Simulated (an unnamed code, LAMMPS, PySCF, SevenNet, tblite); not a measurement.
How well does each level of theory give the lattice parameter a of diamond-structure Si?

Reference value: 5.421 Å (measured, static lattice: zero-point anharmonic expansion removed; as tabulated in Mejia-Rodriguez and Trickey (2018), arXiv:1807.09216).

```
level (code)                      value (Å)  error (%)
-----------------------------  ------------  ---------
Tersoff Si.tersoff (LAMMPS)           5.431      +0.18
IPEA1-xTB (tblite)                    5.495      +1.37
SevenNet-l3i5                         5.467      +0.85
LDA (unnamed code)                          5.402      -0.35
PBE (unnamed code)                          5.470      +0.90
PBEsol (unnamed code)                       5.434      +0.24
rVV10 (unnamed code)                        5.484      +1.16
r²SCAN+rVV10 (unnamed code)                 5.436      +0.28
B3LYP (VWN-RPA form) (unnamed code)         5.486      +1.20
HSE06 (unnamed code)                        5.440      +0.35
Hartree–Fock (unnamed code)                 5.506      +1.57
MP2 (PySCF)                    5.403 ± 0.02      -0.33
```

Leaving aside IPEA1-xTB (doubt noted below): Once the reference is moved by up to 0.11 % (a margin picked here for doubts on the reference and the settings) and values within 0.10 % count as equal, the nearest can be Tersoff Si.tersoff (+0.18 %), PBEsol (+0.24 %), r²SCAN+rVV10 (+0.28 %), MP2 (-0.33 %) or LDA (-0.35 %). Farthest off among them: Hartree–Fock (+1.57 %). Within 0.5 %: Tersoff Si.tersoff, LDA, PBEsol, r²SCAN+rVV10, HSE06, MP2.

A ± on a computed value is a rough bar: the spread of its extrapolation, a floor set from checks against published values, or a statistical error. IPEA1-xTB: this parameter set was refitted to ionisation energies, not structures. IPEA1-xTB: the run uses a supercell at the zone centre in place of a k mesh. Cutoffs and k meshes differ between the levels. The unnamed code's density-functional and Hartree–Fock values are scalar-relativistic unless marked +SOC, with PAW data made under PBE.

Empirical potentials (Tersoff Si.tersoff) are fitted to chosen data: where that held the value shown, agreement is built in, and what lay outside the fit can be far off. Machine-learned potentials (SevenNet-l3i5) are trained on DFT data: a solid inside that data is no test of them.

Differences are worked out from the printed values.

The unnamed code is a first-principles code.
